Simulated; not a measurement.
# SiH₄ (triplet): wB97M-V, B2PLYP over vertical spin and charge gaps, def2-QZVPP

How well do these functionals follow the top wave-function level for SiH₄ (triplet) over vertical spin and charge gaps?

Computed with an electronic-structure code, Gaussian basis. Level: def2-QZVPP, all electrons in the functionals, frozen cores in the correlation of double hybrids and RPA.

Plan: wB97M-V, B2PLYP, at charge 0, triplet; charge 0, singlet; charge 0, quintet; charge 1, doublet; charge 1, quartet.

2 further runs of the same task are left out: 2 set aside as unsound or not needed. Runs told in other sessions of the task aren't counted.

### Step 1. The system

The geometry is a PBE0/def2-TZVP stationary point (not a proven minimum).

5 atoms, charge 0, spin multiplicity 3.

Atoms are counted from 1 here; the program's logs count them from 0.

Bond lengths: Si1–H2 1.529 Å, Si1–H3 1.529 Å, Si1–H4 1.529 Å, Si1–H5 1.529 Å. Angles: H2–Si1–H3 90.0°, H2–Si1–H4 90.0°, H2–Si1–H5 180.0°, H3–Si1–H4 180.0°, H3–Si1–H5 90.0°, H4–Si1–H5 90.0°.

No dispersion term is added; wB97M-V holds VV10 nonlocal correlation.

The geometry shown and the zero of energy belong to the point charge 0, triplet. The yardstick, UCCSD(T), and other wave-function levels (R restricted, U unrestricted, valence and pair active spaces) come from earlier runs.

### Step 2. wB97M-V, charge 0, triplet

Contents of in.yaml:

```yaml
crystal:
  periodic: [false, false, false]
  atoms:
    - {symbol: Si, position_ang: [0.000000, 0.000000, 0.000000]}
    - {symbol: H, position_ang: [-0.011525, 1.085107, 1.077576]}
    - {symbol: H, position_ang: [-0.016497, -1.077632, 1.084987]}
    - {symbol: H, position_ang: [0.016497, 1.077632, -1.084987]}
    - {symbol: H, position_ang: [0.011525, -1.085107, -1.077576]}
basis:
  gaussian: {orbitals: "def2-QZVPP.json"}
magnetization: {spin_polarized: true, initial_magnetization: 2}
hamiltonian: {xc: {name: wB97M-V}}
output: {orbitals: {seedname: orbitals}}
```

Started as:

```bash
$ dft run in.yaml --threads 1 --pin off --events-out ev --progress --plain --max-ram 2393MiB
```

Log:

```text
Functional definition: wB97M-V
  name "wB97M-V"
  cite "Mardirossian & Head-Gordon, J. Chem. Phys. 144, 214110 (2016) doi:10.1063/1.4952647"
  cite "Becke, J. Chem. Phys. 107, 8554 (1997) doi:10.1063/1.475007"
  cite "Vydrov & Van Voorhis, J. Chem. Phys. 133, 244103 (2010) doi:10.1063/1.3521275"
  # Of w^i u^j: cxij and so on, Table III.
  parameter omega = 0.3/bohr
  parameter cx = 0.15
  parameter cx01 = 1.007
  parameter cx10 = 0.259
  parameter css00 = 0.443
  parameter css04 = -1.437
  parameter css10 = -4.535
  parameter css20 = -3.390
  parameter css43 = 4.278
  parameter cos00 = 1.000
  parameter cos10 = 1.358
  parameter cos20 = 2.924
  parameter cos21 = -8.812
  parameter cos60 = -1.390
  parameter cos61 = 9.142
  parameter b = 6.0
  parameter c = 0.01
  gx(w, u) = 1 - cx + cx01*u + cx10*w
  gss(w, u) = css00 + css04*u^4 + css10*w + css20*w^2 + css43*w^4*u^3
  gos(w, u) = cos00 + cos10*w + (cos20 + cos21*u)*w^2 + (cos60 + cos61*u)*w^6
  exchange = spin_sum(e_x_unif_sr(omega)*gx(b97_w, b97_u_x)) + cx*exact_x_sr(omega) + exact_x_lr(omega)
  correlation = spin_sum(e_c_pw_mod_same_spin*gss(b97_w, b97_u_same))
      + integral(e_c_pw_mod_opposite_spin*gos(b97_w_opposite, b97_u_opposite)) + vv10(b, c)
617 factors; their error is unknown
170 factors; integrals over basis functions are off by at most 2.3e-5 eV
mean field evaluation 1: about -7936.7187 eV, gradient 5.2e0 eV
mean field evaluation 2: about -7936.8930 eV, gradient 1.0e0 eV
mean field evaluation 4: about -7936.9041 eV, gradient 1.0e-1 eV
mean field evaluation 8: about -7936.9096 eV, gradient 8.3e-3 eV
mean field -7936.90962024 eV, -291.6760487133 hartree, gradient 2.4e-5 eV, S^2 2.005161; 0 other end points of the search recorded, 0 dependent functions left out
reference -7936.90967103 eV, -291.6760505796 hartree; 10, 8 occupied and 180, 182 virtual orbitals, 617 factors
Total energy: -7936.90967103 eV, -291.6760505796 hartree
```

Wall time 11 s (1 thread of Arm Neoverse V1, shared host); peak memory 0.41 GiB.

From the report: ⟨S²⟩ of the determinant 2.005 (pure triplet: 2.00).

### Step 3. wB97M-V, charge 0, singlet

Changes to in.yaml since step 2:

```diff
@@ -10,3 +10,2 @@
   gaussian: {orbitals: "def2-QZVPP.json"}
-magnetization: {spin_polarized: true, initial_magnetization: 2}
 hamiltonian: {xc: {name: wB97M-V}}
```

Same command.

Log:

```text
Functional definition: wB97M-V
  name "wB97M-V"
  cite "Mardirossian & Head-Gordon, J. Chem. Phys. 144, 214110 (2016) doi:10.1063/1.4952647"
  cite "Becke, J. Chem. Phys. 107, 8554 (1997) doi:10.1063/1.475007"
  cite "Vydrov & Van Voorhis, J. Chem. Phys. 133, 244103 (2010) doi:10.1063/1.3521275"
  # Of w^i u^j: cxij and so on, Table III.
  parameter omega = 0.3/bohr
  parameter cx = 0.15
  parameter cx01 = 1.007
  parameter cx10 = 0.259
  parameter css00 = 0.443
  parameter css04 = -1.437
  parameter css10 = -4.535
  parameter css20 = -3.390
  parameter css43 = 4.278
  parameter cos00 = 1.000
  parameter cos10 = 1.358
  parameter cos20 = 2.924
  parameter cos21 = -8.812
  parameter cos60 = -1.390
  parameter cos61 = 9.142
  parameter b = 6.0
  parameter c = 0.01
  gx(w, u) = 1 - cx + cx01*u + cx10*w
  gss(w, u) = css00 + css04*u^4 + css10*w + css20*w^2 + css43*w^4*u^3
  gos(w, u) = cos00 + cos10*w + (cos20 + cos21*u)*w^2 + (cos60 + cos61*u)*w^6
  exchange = spin_sum(e_x_unif_sr(omega)*gx(b97_w, b97_u_x)) + cx*exact_x_sr(omega) + exact_x_lr(omega)
  correlation = spin_sum(e_c_pw_mod_same_spin*gss(b97_w, b97_u_same))
      + integral(e_c_pw_mod_opposite_spin*gos(b97_w_opposite, b97_u_opposite)) + vv10(b, c)
617 factors; their error is unknown
170 factors; integrals over basis functions are off by at most 2.3e-5 eV
mean field evaluation 1: about -7937.6084 eV, gradient 1.1e1 eV
mean field evaluation 2: about -7937.9470 eV, gradient 2.9e0 eV
mean field evaluation 4: about -7937.9604 eV, gradient 1.1e-1 eV
mean field evaluation 8: about -7937.9642 eV, gradient 6.3e-3 eV
mean field -7937.96423707 eV, -291.7148051671 hartree, gradient 1.6e-5 eV, S^2 0.000000; 0 other end points of the search recorded, 0 dependent functions left out
reference -7937.96429012 eV, -291.7148071163 hartree; 9, 9 occupied and 181, 181 virtual orbitals, 617 factors
Total energy: -7937.96429012 eV, -291.7148071163 hartree
```

It took 9 s on 1 thread of Arm Neoverse V1, shared host; peak memory 0.32 GiB.

From charge 0, triplet: -1.055 eV.

### Step 4. wB97M-V, charge 0, quintet

Changes to in.yaml since step 3:

```diff
@@ -10,2 +10,3 @@
   gaussian: {orbitals: "def2-QZVPP.json"}
+magnetization: {spin_polarized: true, initial_magnetization: 4}
 hamiltonian: {xc: {name: wB97M-V}}
```

The command is unchanged.

Log:

```text
Functional definition: wB97M-V
  name "wB97M-V"
  cite "Mardirossian & Head-Gordon, J. Chem. Phys. 144, 214110 (2016) doi:10.1063/1.4952647"
  cite "Becke, J. Chem. Phys. 107, 8554 (1997) doi:10.1063/1.475007"
  cite "Vydrov & Van Voorhis, J. Chem. Phys. 133, 244103 (2010) doi:10.1063/1.3521275"
  # Of w^i u^j: cxij and so on, Table III.
  parameter omega = 0.3/bohr
  parameter cx = 0.15
  parameter cx01 = 1.007
  parameter cx10 = 0.259
  parameter css00 = 0.443
  parameter css04 = -1.437
  parameter css10 = -4.535
  parameter css20 = -3.390
  parameter css43 = 4.278
  parameter cos00 = 1.000
  parameter cos10 = 1.358
  parameter cos20 = 2.924
  parameter cos21 = -8.812
  parameter cos60 = -1.390
  parameter cos61 = 9.142
  parameter b = 6.0
  parameter c = 0.01
  gx(w, u) = 1 - cx + cx01*u + cx10*w
  gss(w, u) = css00 + css04*u^4 + css10*w + css20*w^2 + css43*w^4*u^3
  gos(w, u) = cos00 + cos10*w + (cos20 + cos21*u)*w^2 + (cos60 + cos61*u)*w^6
  exchange = spin_sum(e_x_unif_sr(omega)*gx(b97_w, b97_u_x)) + cx*exact_x_sr(omega) + exact_x_lr(omega)
  correlation = spin_sum(e_c_pw_mod_same_spin*gss(b97_w, b97_u_same))
      + integral(e_c_pw_mod_opposite_spin*gos(b97_w_opposite, b97_u_opposite)) + vv10(b, c)
617 factors; their error is unknown
170 factors; integrals over basis functions are off by at most 2.3e-5 eV
mean field evaluation 1: about -7928.7915 eV, gradient 7.6e0 eV
mean field evaluation 2: about -7929.2897 eV, gradient 1.8e0 eV
mean field evaluation 4: about -7929.3453 eV, gradient 2.7e-1 eV
mean field evaluation 8: about -7929.3549 eV, gradient 3.9e-2 eV
mean field evaluation 16: about -7929.3549 eV, gradient 2.7e-4 eV
mean field evaluation 32: about -7929.3549 eV, gradient 8.8e-2 eV
mean field -7929.45528782 eV, -291.4021070497 hartree, gradient 1.6e-5 eV, S^2 6.012096; 4 other end points of the search recorded, 0 dependent functions left out
reference -7929.45533189 eV, -291.4021086691 hartree; 11, 7 occupied and 179, 183 virtual orbitals, 617 factors
Total energy: -7929.45533189 eV, -291.4021086691 hartree
```

Run time: 47 s. Hardware: 1 thread of Arm Neoverse V1, shared host; peak memory 0.55 GiB.

From the report: ⟨S²⟩ of the determinant 6.012 (pure quintet: 6.00).

From charge 0, triplet: +7.454 eV.

### Step 5. wB97M-V, charge 1, doublet

Changes to in.yaml since step 4:

```diff
@@ -10,3 +10,4 @@
   gaussian: {orbitals: "def2-QZVPP.json"}
-magnetization: {spin_polarized: true, initial_magnetization: 4}
+total_charge: 1
+magnetization: {spin_polarized: true, initial_magnetization: 1}
 hamiltonian: {xc: {name: wB97M-V}}
```

The command is unchanged.

Log:

```text
Functional definition: wB97M-V
  name "wB97M-V"
  cite "Mardirossian & Head-Gordon, J. Chem. Phys. 144, 214110 (2016) doi:10.1063/1.4952647"
  cite "Becke, J. Chem. Phys. 107, 8554 (1997) doi:10.1063/1.475007"
  cite "Vydrov & Van Voorhis, J. Chem. Phys. 133, 244103 (2010) doi:10.1063/1.3521275"
  # Of w^i u^j: cxij and so on, Table III.
  parameter omega = 0.3/bohr
  parameter cx = 0.15
  parameter cx01 = 1.007
  parameter cx10 = 0.259
  parameter css00 = 0.443
  parameter css04 = -1.437
  parameter css10 = -4.535
  parameter css20 = -3.390
  parameter css43 = 4.278
  parameter cos00 = 1.000
  parameter cos10 = 1.358
  parameter cos20 = 2.924
  parameter cos21 = -8.812
  parameter cos60 = -1.390
  parameter cos61 = 9.142
  parameter b = 6.0
  parameter c = 0.01
  gx(w, u) = 1 - cx + cx01*u + cx10*w
  gss(w, u) = css00 + css04*u^4 + css10*w + css20*w^2 + css43*w^4*u^3
  gos(w, u) = cos00 + cos10*w + (cos20 + cos21*u)*w^2 + (cos60 + cos61*u)*w^6
  exchange = spin_sum(e_x_unif_sr(omega)*gx(b97_w, b97_u_x)) + cx*exact_x_sr(omega) + exact_x_lr(omega)
  correlation = spin_sum(e_c_pw_mod_same_spin*gss(b97_w, b97_u_same))
      + integral(e_c_pw_mod_opposite_spin*gos(b97_w_opposite, b97_u_opposite)) + vv10(b, c)
617 factors; their error is unknown
170 factors; integrals over basis functions are off by at most 2.3e-5 eV
mean field evaluation 1: about -7928.8517 eV, gradient 6.7e0 eV
mean field evaluation 2: about -7929.0778 eV, gradient 1.4e0 eV
mean field evaluation 4: about -7929.0918 eV, gradient 1.7e-1 eV
mean field evaluation 8: about -7929.0961 eV, gradient 7.2e-3 eV
mean field -7929.09611805 eV, -291.3889078039 hartree, gradient 1.5e-5 eV, S^2 0.758761; 0 other end points of the search recorded, 0 dependent functions left out
reference -7929.09616708 eV, -291.3889096059 hartree; 9, 8 occupied and 181, 182 virtual orbitals, 617 factors
Total energy: -7929.09616708 eV, -291.3889096059 hartree
```

Wall time 11 s (1 thread of Arm Neoverse V1, shared host); peak memory 0.4 GiB.

From the report: ⟨S²⟩ of the determinant 0.759 (pure doublet: 0.75).

From charge 0, triplet: +7.814 eV.

### Step 6. wB97M-V, charge 1, quartet

Changes to in.yaml since step 5:

```diff
@@ -11,3 +11,3 @@
 total_charge: 1
-magnetization: {spin_polarized: true, initial_magnetization: 1}
+magnetization: {spin_polarized: true, initial_magnetization: 3}
 hamiltonian: {xc: {name: wB97M-V}}
```

Same command.

Log:

```text
Functional definition: wB97M-V
  name "wB97M-V"
  cite "Mardirossian & Head-Gordon, J. Chem. Phys. 144, 214110 (2016) doi:10.1063/1.4952647"
  cite "Becke, J. Chem. Phys. 107, 8554 (1997) doi:10.1063/1.475007"
  cite "Vydrov & Van Voorhis, J. Chem. Phys. 133, 244103 (2010) doi:10.1063/1.3521275"
  # Of w^i u^j: cxij and so on, Table III.
  parameter omega = 0.3/bohr
  parameter cx = 0.15
  parameter cx01 = 1.007
  parameter cx10 = 0.259
  parameter css00 = 0.443
  parameter css04 = -1.437
  parameter css10 = -4.535
  parameter css20 = -3.390
  parameter css43 = 4.278
  parameter cos00 = 1.000
  parameter cos10 = 1.358
  parameter cos20 = 2.924
  parameter cos21 = -8.812
  parameter cos60 = -1.390
  parameter cos61 = 9.142
  parameter b = 6.0
  parameter c = 0.01
  gx(w, u) = 1 - cx + cx01*u + cx10*w
  gss(w, u) = css00 + css04*u^4 + css10*w + css20*w^2 + css43*w^4*u^3
  gos(w, u) = cos00 + cos10*w + (cos20 + cos21*u)*w^2 + (cos60 + cos61*u)*w^6
  exchange = spin_sum(e_x_unif_sr(omega)*gx(b97_w, b97_u_x)) + cx*exact_x_sr(omega) + exact_x_lr(omega)
  correlation = spin_sum(e_c_pw_mod_same_spin*gss(b97_w, b97_u_same))
      + integral(e_c_pw_mod_opposite_spin*gos(b97_w_opposite, b97_u_opposite)) + vv10(b, c)
617 factors; their error is unknown
170 factors; integrals over basis functions are off by at most 2.3e-5 eV
mean field evaluation 1: about -7923.7447 eV, gradient 8.9e0 eV
mean field evaluation 2: about -7924.2868 eV, gradient 2.7e0 eV
mean field evaluation 4: about -7924.3349 eV, gradient 3.3e-1 eV
mean field evaluation 8: about -7924.3440 eV, gradient 3.5e-2 eV
mean field evaluation 16: about -7924.3430 eV, gradient 9.8e-1 eV
mean field evaluation 32: about -7924.3763 eV, gradient 1.2e-5 eV
mean field -7924.37634767 eV, -291.2154594416 hartree, gradient 2.5e-6 eV, S^2 3.759275; 4 other end points of the search recorded, 0 dependent functions left out
reference -7924.37639723 eV, -291.2154612631 hartree; 10, 7 occupied and 180, 183 virtual orbitals, 617 factors
Total energy: -7924.37639723 eV, -291.2154612631 hartree
```

Run time: 57 s. Hardware: 1 thread of Arm Neoverse V1, shared host; peak memory 0.56 GiB.

From the report: ⟨S²⟩ of the determinant 3.759 (pure quartet: 3.75).

From charge 0, triplet: +12.533 eV.

(Continued in part 2 of 2.)
